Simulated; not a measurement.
# BeLi− (singlet): PBE0, B3LYP over a scan of the distance Li1–Be2, aug-cc-pVTZ

Aim: run BeLi− (singlet) with these functionals over a scan of the distance Li1–Be2, and hold them against the top wave-function level at the same points.

Method: aug-cc-pVTZ, all electrons in the functionals; program: unnamed code, Gaussian basis.

Plan: PBE0, B3LYP, at 2.294 Å; 2.663 Å; 2.936 Å; 3.226 Å; 3.620 Å; 4.142 Å; 4.710 Å; 5.368 Å; 6.540 Å; 8.099 Å; 10.155 Å.

44 further runs of the same task are left out: 23 for a known fault of the program, 14 that didn't finish, 7 set aside as unsound or not needed.

## (1) What is computed

The geometry derives from a PBE0/def2-TZVPD stationary point (not a proven minimum). One bond is set to the value named and the two fragments are kept rigid.

2 atoms, charge -1, spin multiplicity 1.

Atoms are counted from 1 here; the program's logs count them from 0.

No contacts short enough for the rule that draws bonds.

No dispersion term is added. B3LYP takes the VWN-RPA correlation.

The geometry shown and the zero of energy belong to the point 2.936 Å. The yardstick, FCI, and other wave-function levels (R restricted, U unrestricted, valence and pair active spaces) come from earlier runs.

## (2) PBE0, 2.294 Å

in.yaml

```yaml
crystal:
  periodic: [false, false, false]
  atoms:
    - {symbol: Li, position_ang: [0.000000, 0.000000, 0.000000]}
    - {symbol: Be, position_ang: [0.000000, 0.000000, 2.294000]}
basis:
  gaussian: {orbitals: aug-cc-pVTZ}
total_charge: -1
magnetization: {spin_polarized: true, initial_magnetization: 0}
hamiltonian: {xc: {name: PBE0}}
output: {orbitals: {seedname: orbitals}}
```

On the command line:

```console
$ dft run in.yaml --threads 1 --pin off --events-out ev --progress --plain --max-ram 2393MiB
```

The log of the run:

```text
Functional definition: PBE0
  name "PBE0"
  cite "Adamo & Barone, J. Chem. Phys. 110, 6158 (1999) doi:10.1063/1.478522"
  cite "Perdew, Burke & Ernzerhof, Phys. Rev. Lett. 77, 3865 (1996) doi:10.1103/PhysRevLett.77.3865"
  parent pbe
  parameter a = 0.25
  parameter kappa = 0.804
  parameter beta = 0.06672455060314922
  exchange = (1 - a)*pbe_x(kappa = kappa, mu = beta*pi^2/3) + a*exact_x
  correlation = pbe_c(beta = beta)
340 factors; their error is unknown
mean field evaluation 1: about -599.8267 eV, gradient 7.1e0 eV
mean field evaluation 2: about -596.2113 eV, gradient 1.6e1 eV
mean field evaluation 4: about -602.0039 eV, gradient 2.5e0 eV
mean field evaluation 8: about -602.1489 eV, gradient 2.1e-1 eV
mean field evaluation 16: about -602.1491 eV, gradient 5.6e-5 eV
mean field evaluation 32: about -602.3345 eV, gradient 2.3e-2 eV
mean field evaluation 64: about -602.3343 eV, gradient 1.1e-4 eV
mean field evaluation 96: about -602.3343 eV, gradient 1.5e-6 eV
mean field evaluation 128: about -601.8365 eV, gradient 8.6e-1 eV
mean field -602.33434733 eV, -22.1353789873 hartree, gradient 4.3e-6 eV, S^2 0.775531; 12 other end points of the search recorded, 0 dependent functions left out
reference -602.33438064 eV, -22.1353802117 hartree; 4, 4 occupied and 88, 88 virtual orbitals, 340 factors
Total energy: -602.33438064 eV, -22.1353802117 hartree
```

It took 11 s on 1 thread of Arm Neoverse V2, shared host.

From the report: ⟨S²⟩ of the determinant 0.776 (pure singlet: 0.00). The determinant is far from a pure spin state, so its energy mixes those of several spin states (harmless only where they are near-degenerate, as at dissociation).

The fields below are evaluated on a grid from the run's orbitals.

Frontier orbitals at PBE0/aug-cc-pVTZ (alpha spin), with the share of their density that lies nearest to each atom:

| orbital | energy (eV) | lies on |
| --- | --- | --- |
| HOMO | 0.10 | Be2 74 %; Li1 26 % |
| LUMO | 1.74 | Li1 63 %; Be2 37 % |

ELF in a plane through or near 2 of the atoms.

Ten even steps from ' ' (0.01) to '@' (1.00):
```
::----======----::..                                    
==++********++==--::..........        ....::::::::..    
**############++==::::::::----::::::::::--==++++++==::..
##%%%%%%%%%%%%**==----==++****++++====++**####%%####++--
%%%%@@@@@@@@%%**==::--==**######**++++**##%%%%%%%%%%**==
%%@@@@@@@@@@%%++::..::++%%@@@@%%%%****##%%@@@@@@@@@@%%**
@@@@@@@@@@@@**::      --##@@@@@@%%**++##@@@@@@@@@@@@@@%%
@@@@@@@@@@%%--          ++@@@@@@**..  --@@@@@@@@@@@@@@%%
@@@@@@@@@@##..  **@@%%..--@@@@%%--..::  **@@@@@@@@@@@@@@
@@@@@@@@@@**  ..%%@@@@++::%%@@##::##@@..--@@@@@@@@@@@@@@
@@@@@@@@@@**  ..%%@@@@++::%%@@##::%%@@::--@@@@@@@@@@@@@@
@@@@@@@@@@##..  **@@##..--@@@@%%--::--  ++@@@@@@@@@@@@@@
@@@@@@@@@@%%--    ..    ++@@@@@@**::..--%%@@@@@@@@@@@@%%
@@@@@@@@@@@@**::      --##@@@@@@%%**++##@@@@@@@@@@@@@@%%
%%@@@@@@@@@@%%++::..::++%%@@@@%%%%****##%%@@@@@@@@@@%%**
%%%%@@@@@@@@%%**==::--==**######**++++**##%%%%%%%%%%**==
##%%%%%%%%%%%%**==----==++****++++====++**########**++--
**####%%######++==::::::::----::::::::::--==++++++==::..
==++********++==--::..........        ....::::::::..    
::----======----::..                                    
```
The map spans 7.5 Å across and 5.2 Å up, centred on the molecule. Atoms in the plane (x, y in Å): Li1 (-1.1, 0.0), Be2 (1.1, 0.0).

log10 of the density (e/Å³) in the same plane.

Ten even steps from ' ' (-3.0) to '@' (1.2):
```
..........................................              
....................................................    
......::::::::::::::::::::::::::::::::::::::::::......  
....::::::::::::::::::::------------------::::::::::....
..::::::::::::::::::::------------------------::::::....
::::::::::::::------------================--------::::..
::::::::--------------========================------::::
::::::----------==========++++++++++++++++======----::::
::::::--------==**####++++++++++**####**++++======--::::
::::::--------++##@@@@**++++++++**@@@@##++++======----::
::::::--------++##@@@@**++++++++**@@@@##++++======----::
::::::--------==**####++++++++++++**##++++++======--::::
::::::----------==++++====++++++++++++++++======----::::
::::::::--------------========================------::::
::::::::::::::------------================--------::::..
..::::::::::::::::::::------------------------::::::....
....::::::::::::::::::::--------------------::::::::....
......::::::::::::::::::::::::::::::::::::::::::......  
....................................................    
..................................                      
```
The map spans 7.5 Å across and 5.2 Å up, centred on the molecule. Atoms in the plane (x, y in Å): Li1 (-1.1, 0.0), Be2 (1.1, 0.0).

On the surface of density 0.002 e/bohr³ the electrostatic potential runs from -4.57 V near Be2 to -2.32 V near Li1.

The spin density lies nearest to Be2 52 %; Li1 48 % (beta excess).

## (3) PBE0, 2.663 Å

in.yaml

```yaml
crystal:
  periodic: [false, false, false]
  atoms:
    - {symbol: Li, position_ang: [0.000000, 0.000000, 0.000000]}
    - {symbol: Be, position_ang: [0.000000, 0.000000, 2.663000]}
basis:
  gaussian: {orbitals: aug-cc-pVTZ}
total_charge: -1
magnetization: {spin_polarized: true, initial_magnetization: 0}
hamiltonian: {xc: {name: PBE0}}
output: {forces: true, orbitals: {seedname: orbitals}}
```

The command is unchanged.

The log of the run (excerpt; [...] marks lines left out):

```text
Functional definition: PBE0
  name "PBE0"
  cite "Adamo & Barone, J. Chem. Phys. 110, 6158 (1999) doi:10.1063/1.478522"
  cite "Perdew, Burke & Ernzerhof, Phys. Rev. Lett. 77, 3865 (1996) doi:10.1103/PhysRevLett.77.3865"
  parent pbe
[...]
340 factors; their error is unknown
[...]
mean field -602.52119480 eV, -22.1422455052 hartree, gradient 4.5e-6 eV, S^2 0.687467; 12 other end points of the search recorded, 0 dependent functions left out
[...]
reference -602.52123117 eV, -22.1422468420 hartree; 4, 4 occupied and 88, 88 virtual orbitals, 340 factors
Total energy: -602.52123117 eV, -22.1422468420 hartree
Atom 0 at     0.000000     0.000000     0.000000 Å, force     0.000000    -0.000000    -0.125383 eV/Å
Atom 1 at     0.000000     0.000000     2.663000 Å, force    -0.000000     0.000000     0.125383 eV/Å
Dipole moment:     0.000000    -0.000000     1.042753 e Å
```

Wall time 11 s (1 thread of Arm Neoverse V2, shared host).

From the report: ⟨S²⟩ of the determinant 0.687 (pure singlet: 0.00). The determinant is far from a pure spin state, so its energy mixes those of several spin states (harmless only where they are near-degenerate, as at dissociation).

## (4) PBE0, 2.936 Å

in.yaml

```yaml
crystal:
  periodic: [false, false, false]
  atoms:
    - {symbol: Li, position_ang: [0.000000, 0.000000, 0.000000]}
    - {symbol: Be, position_ang: [0.000000, 0.000000, 2.936000]}
basis:
  gaussian: {orbitals: aug-cc-pVTZ}
total_charge: -1
magnetization: {spin_polarized: true, initial_magnetization: 0}
hamiltonian: {xc: {name: PBE0}}
output: {orbitals: {seedname: orbitals}}
```

Same command.

The log of the run (excerpt; [...] marks lines left out):

```text
Functional definition: PBE0
  name "PBE0"
  cite "Adamo & Barone, J. Chem. Phys. 110, 6158 (1999) doi:10.1063/1.478522"
  cite "Perdew, Burke & Ernzerhof, Phys. Rev. Lett. 77, 3865 (1996) doi:10.1103/PhysRevLett.77.3865"
  parent pbe
[...]
340 factors; their error is unknown
[...]
mean field -602.51664522 eV, -22.1420783115 hartree, gradient 1.2e-5 eV, S^2 0.616474; 13 other end points of the search recorded, 0 dependent functions left out
reference -602.51668372 eV, -22.1420797262 hartree; 4, 4 occupied and 88, 88 virtual orbitals, 340 factors
Total energy: -602.51668372 eV, -22.1420797262 hartree
```

It took 12 s on 1 thread of Arm Neoverse V2, shared host.

From the report: ⟨S²⟩ of the determinant 0.616 (pure singlet: 0.00). The determinant is far from a pure spin state, so its energy mixes those of several spin states (harmless only where they are near-degenerate, as at dissociation).

## (5) PBE0, 3.226 Å

in.yaml

```yaml
crystal:
  periodic: [false, false, false]
  atoms:
    - {symbol: Li, position_ang: [0.000000, 0.000000, 0.000000]}
    - {symbol: Be, position_ang: [0.000000, 0.000000, 3.226000]}
basis:
  gaussian: {orbitals: aug-cc-pVTZ}
total_charge: -1
magnetization: {spin_polarized: true, initial_magnetization: 0}
hamiltonian: {xc: {name: PBE0}}
output: {forces: true, orbitals: {seedname: orbitals}}
```

Launched as before.

The log of the run (excerpt; [...] marks lines left out):

```text
Functional definition: PBE0
  name "PBE0"
  cite "Adamo & Barone, J. Chem. Phys. 110, 6158 (1999) doi:10.1063/1.478522"
  cite "Perdew, Burke & Ernzerhof, Phys. Rev. Lett. 77, 3865 (1996) doi:10.1103/PhysRevLett.77.3865"
  parent pbe
[...]
340 factors; their error is unknown
[...]
mean field -602.46600952 eV, -22.1402174836 hartree, gradient 4.9e-6 eV, S^2 0.541853; 14 other end points of the search recorded, 0 dependent functions left out
[...]
reference -602.46604982 eV, -22.1402189648 hartree; 4, 4 occupied and 88, 88 virtual orbitals, 340 factors
Total energy: -602.46604982 eV, -22.1402189648 hartree
Atom 0 at     0.000000     0.000000     0.000000 Å, force    -0.000000    -0.000000     0.209190 eV/Å
Atom 1 at     0.000000     0.000000     3.226000 Å, force     0.000000     0.000000    -0.209190 eV/Å
Dipole moment:    -0.000000    -0.000000     0.973816 e Å
```

Run time: 11 s. Hardware: 1 thread of Arm Neoverse V2, shared host.

From the report: ⟨S²⟩ of the determinant 0.542 (pure singlet: 0.00). The determinant is far from a pure spin state, so its energy mixes those of several spin states (harmless only where they are near-degenerate, as at dissociation).

From 2.936 Å: +4.9 kJ/mol.

## (6) PBE0, 3.620 Å

Changes to in.yaml since step 5:

```diff
@@ -4,3 +4,3 @@
     - {symbol: Li, position_ang: [0.000000, 0.000000, 0.000000]}
-    - {symbol: Be, position_ang: [0.000000, 0.000000, 3.226000]}
+    - {symbol: Be, position_ang: [0.000000, 0.000000, 3.620000]}
 basis:
```

Launched as before.

The log of the run (excerpt; [...] marks lines left out):

```text
Functional definition: PBE0
  name "PBE0"
  cite "Adamo & Barone, J. Chem. Phys. 110, 6158 (1999) doi:10.1063/1.478522"
  cite "Perdew, Burke & Ernzerhof, Phys. Rev. Lett. 77, 3865 (1996) doi:10.1103/PhysRevLett.77.3865"
  parent pbe
[...]
340 factors; their error is unknown
[...]
mean field -602.37968744 eV, -22.1370452059 hartree, gradient 6.0e-6 eV, S^2 0.450680; 11 other end points of the search recorded, 0 dependent functions left out
[...]
reference -602.37972896 eV, -22.1370467318 hartree; 4, 4 occupied and 88, 88 virtual orbitals, 340 factors
Total energy: -602.37972896 eV, -22.1370467318 hartree
Atom 0 at     0.000000     0.000000     0.000000 Å, force    -0.000000     0.000000     0.217240 eV/Å
Atom 1 at     0.000000     0.000000     3.620000 Å, force     0.000000    -0.000000    -0.217240 eV/Å
Dipole moment:    -0.000000     0.000000     1.056648 e Å
```

Run time: 8.5 s. Hardware: 1 thread of Arm Neoverse V2, shared host.

From the report: ⟨S²⟩ of the determinant 0.451 (pure singlet: 0.00).

From 2.936 Å: +13.2 kJ/mol.

The fields below are evaluated on a grid from the run's orbitals.

Frontier orbitals at PBE0/aug-cc-pVTZ (alpha spin), with the share of their density that lies nearest to each atom:

| orbital | energy (eV) | lies on |
| --- | --- | --- |
| HOMO-1 | -2.64 | Be2 94 % |
| HOMO | 0.25 | Li1 52 %; Be2 48 % |
| LUMO | 1.69 | Be2 51 %; Li1 49 % |

ELF in a plane through or near 2 of the atoms.

Values, 10 rows by 14 columns:
```
0.12 0.33 0.58 0.64 0.56 0.42 0.17 0.05 0.02 0.04 0.08 0.09 0.05 0.01
0.43 0.76 0.90 0.90 0.83 0.74 0.46 0.22 0.22 0.40 0.60 0.68 0.52 0.12
0.69 0.91 0.97 0.94 0.80 0.81 0.67 0.47 0.59 0.77 0.88 0.93 0.88 0.45
0.87 0.97 0.97 0.37 0.05 0.25 0.85 0.78 0.92 0.86 0.89 0.99 0.98 0.84
0.93 0.99 0.78 0.04 0.99 0.06 0.87 0.91 0.95 0.11 0.13 0.99 1.00 0.94
0.94 0.99 0.71 0.16 1.00 0.14 0.85 0.93 0.90 0.51 0.84 0.97 1.00 0.95
0.91 0.98 0.90 0.07 0.18 0.03 0.88 0.87 0.97 0.38 0.30 1.00 0.99 0.91
0.80 0.95 0.98 0.82 0.45 0.69 0.78 0.64 0.81 0.88 0.93 0.98 0.96 0.69
0.61 0.88 0.95 0.94 0.85 0.81 0.61 0.38 0.46 0.67 0.82 0.88 0.79 0.32
0.25 0.56 0.79 0.82 0.74 0.61 0.31 0.11 0.08 0.15 0.28 0.33 0.19 0.03
```
The map spans 8.8 Å across and 5.2 Å up, centred on the molecule. Atoms in the plane (x, y in Å): Li1 (-1.8, 0.0), Be2 (1.8, 0.0).

On the surface of density 0.002 e/bohr³ the electrostatic potential runs from -4.13 V near Be2 to -3.04 V near Li1.

The spin density lies nearest to Li1 58 % (beta excess); Be2 42 %.

## (7) PBE0, 4.142 Å

Changes to in.yaml since step 6:

```diff
@@ -4,3 +4,3 @@
     - {symbol: Li, position_ang: [0.000000, 0.000000, 0.000000]}
-    - {symbol: Be, position_ang: [0.000000, 0.000000, 3.620000]}
+    - {symbol: Be, position_ang: [0.000000, 0.000000, 4.142000]}
 basis:
```

Same command.

The log of the run (excerpt; [...] marks lines left out):

```text
Functional definition: PBE0
  name "PBE0"
  cite "Adamo & Barone, J. Chem. Phys. 110, 6158 (1999) doi:10.1063/1.478522"
  cite "Perdew, Burke & Ernzerhof, Phys. Rev. Lett. 77, 3865 (1996) doi:10.1103/PhysRevLett.77.3865"
  parent pbe
[...]
340 factors; their error is unknown
[...]
mean field -602.27618812 eV, -22.1332416759 hartree, gradient 8.5e-6 eV, S^2 0.358216; 10 other end points of the search recorded, 0 dependent functions left out
[...]
reference -602.27623052 eV, -22.1332432341 hartree; 4, 4 occupied and 88, 88 virtual orbitals, 340 factors
Total energy: -602.27623052 eV, -22.1332432341 hartree
Atom 0 at     0.000000     0.000000     0.000000 Å, force     0.000000    -0.000000     0.176115 eV/Å
Atom 1 at     0.000000     0.000000     4.142000 Å, force    -0.000000     0.000000    -0.176115 eV/Å
Dipole moment:     0.000000     0.000000     1.259317 e Å
```

It took 10 s on 1 thread of Arm Neoverse V2, shared host.

From the report: ⟨S²⟩ of the determinant 0.358 (pure singlet: 0.00).

From 2.936 Å: +23.2 kJ/mol.

## (8) PBE0, 4.710 Å

Changes to in.yaml since step 7:

```diff
@@ -4,3 +4,3 @@
     - {symbol: Li, position_ang: [0.000000, 0.000000, 0.000000]}
-    - {symbol: Be, position_ang: [0.000000, 0.000000, 4.142000]}
+    - {symbol: Be, position_ang: [0.000000, 0.000000, 4.710000]}
 basis:
```

Same command.

The log of the run (excerpt; [...] marks lines left out):

```text
Functional definition: PBE0
  name "PBE0"
  cite "Adamo & Barone, J. Chem. Phys. 110, 6158 (1999) doi:10.1063/1.478522"
  cite "Perdew, Burke & Ernzerhof, Phys. Rev. Lett. 77, 3865 (1996) doi:10.1103/PhysRevLett.77.3865"
  parent pbe
[...]
340 factors; their error is unknown
[...]
mean field -602.19023785 eV, -22.1300830619 hartree, gradient 1.2e-5 eV, S^2 0.291896; 10 other end points of the search recorded, 0 dependent functions left out
[...]
reference -602.19028113 eV, -22.1300846524 hartree; 4, 4 occupied and 88, 88 virtual orbitals, 340 factors
Total energy: -602.19028113 eV, -22.1300846524 hartree
Atom 0 at     0.000000     0.000000     0.000000 Å, force    -0.000000     0.000000     0.127951 eV/Å
Atom 1 at     0.000000     0.000000     4.710000 Å, force     0.000000    -0.000000    -0.127951 eV/Å
Dipole moment:     0.000000     0.000000     1.529301 e Å
```

It took 10 s on 1 thread of Arm Neoverse V2, shared host.

From the report: ⟨S²⟩ of the determinant 0.292 (pure singlet: 0.00).

From 2.936 Å: +31.5 kJ/mol.

## (9) PBE0, 5.368 Å

in.yaml

```yaml
crystal:
  periodic: [false, false, false]
  atoms:
    - {symbol: Li, position_ang: [0.000000, 0.000000, 0.000000]}
    - {symbol: Be, position_ang: [0.000000, 0.000000, 5.368000]}
basis:
  gaussian: {orbitals: aug-cc-pVTZ}
total_charge: -1
magnetization: {spin_polarized: true, initial_magnetization: 0}
hamiltonian: {xc: {name: PBE0}}
output: {orbitals: {seedname: orbitals}}
```

The command is unchanged.

The log of the run (excerpt; [...] marks lines left out):

```text
Functional definition: PBE0
  name "PBE0"
  cite "Adamo & Barone, J. Chem. Phys. 110, 6158 (1999) doi:10.1063/1.478522"
  cite "Perdew, Burke & Ernzerhof, Phys. Rev. Lett. 77, 3865 (1996) doi:10.1103/PhysRevLett.77.3865"
  parent pbe
[...]
340 factors; their error is unknown
[...]
mean field -602.12081776 eV, -22.1275319207 hartree, gradient 6.8e-6 eV, S^2 0.246134; 10 other end points of the search recorded, 0 dependent functions left out
reference -602.12086199 eV, -22.1275335461 hartree; 4, 4 occupied and 88, 88 virtual orbitals, 340 factors
Total energy: -602.12086199 eV, -22.1275335461 hartree
```

It took 8.5 s on 1 thread of Arm Neoverse V2, shared host.

From the report: ⟨S²⟩ of the determinant 0.246 (pure singlet: 0.00).

From 2.936 Å: +38.2 kJ/mol.

## (10) PBE0, 6.540 Å

in.yaml

```yaml
crystal:
  periodic: [false, false, false]
  atoms:
    - {symbol: Li, position_ang: [0.000000, 0.000000, 0.000000]}
    - {symbol: Be, position_ang: [0.000000, 0.000000, 6.540000]}
basis:
  gaussian: {orbitals: aug-cc-pVTZ}
total_charge: -1
magnetization: {spin_polarized: true, initial_magnetization: 0}
hamiltonian: {xc: {name: PBE0}}
output: {forces: true, orbitals: {seedname: orbitals}}
```

Same command.

The log of the run (excerpt; [...] marks lines left out):

```text
Functional definition: PBE0
  name "PBE0"
  cite "Adamo & Barone, J. Chem. Phys. 110, 6158 (1999) doi:10.1063/1.478522"
  cite "Perdew, Burke & Ernzerhof, Phys. Rev. Lett. 77, 3865 (1996) doi:10.1103/PhysRevLett.77.3865"
  parent pbe
[...]
340 factors; their error is unknown
[...]
mean field -602.05181817 eV, -22.1249962324 hartree, gradient 8.5e-7 eV, S^2 0.217476; 10 other end points of the search recorded, 0 dependent functions left out
[...]
reference -602.05186358 eV, -22.1249979013 hartree; 4, 4 occupied and 88, 88 virtual orbitals, 340 factors
Total energy: -602.05186358 eV, -22.1249979013 hartree
Atom 0 at     0.000000     0.000000     0.000000 Å, force    -0.000000    -0.000000     0.036959 eV/Å
Atom 1 at     0.000000     0.000000     6.540000 Å, force    -0.000000     0.000000    -0.036959 eV/Å
Dipole moment:     0.000000     0.000000     2.345848 e Å
```

Wall time 12 s (1 thread of Arm Neoverse V2, shared host).

From the report: ⟨S²⟩ of the determinant 0.217 (pure singlet: 0.00).

From 2.936 Å: +44.8 kJ/mol.

## (11) PBE0, 8.099 Å

Changes to in.yaml since step 10:

```diff
@@ -4,3 +4,3 @@
     - {symbol: Li, position_ang: [0.000000, 0.000000, 0.000000]}
-    - {symbol: Be, position_ang: [0.000000, 0.000000, 6.540000]}
+    - {symbol: Be, position_ang: [0.000000, 0.000000, 8.099000]}
 basis:
```

The command is unchanged.

The log of the run (excerpt; [...] marks lines left out):

```text
Functional definition: PBE0
  name "PBE0"
  cite "Adamo & Barone, J. Chem. Phys. 110, 6158 (1999) doi:10.1063/1.478522"
  cite "Perdew, Burke & Ernzerhof, Phys. Rev. Lett. 77, 3865 (1996) doi:10.1103/PhysRevLett.77.3865"
  parent pbe
[...]
340 factors; their error is unknown
[...]
mean field -602.02302900 eV, -22.1239382497 hartree, gradient 2.9e-7 eV, S^2 0.230088; 11 other end points of the search recorded, 0 dependent functions left out
[...]
reference -602.02307596 eV, -22.1239399756 hartree; 4, 4 occupied and 88, 88 virtual orbitals, 340 factors
Total energy: -602.02307596 eV, -22.1239399756 hartree
Atom 0 at     0.000000     0.000000     0.000000 Å, force     0.000000     0.000000     0.004481 eV/Å
Atom 1 at     0.000000     0.000000     8.099000 Å, force    -0.000000    -0.000000    -0.004481 eV/Å
Dipole moment:     0.000000    -0.000000     2.793378 e Å
```

Run time: 13 s. Hardware: 1 thread of Arm Neoverse V2, shared host.

From the report: ⟨S²⟩ of the determinant 0.230 (pure singlet: 0.00).

From 2.936 Å: +47.6 kJ/mol.

(Continued in part 2 of 2.)
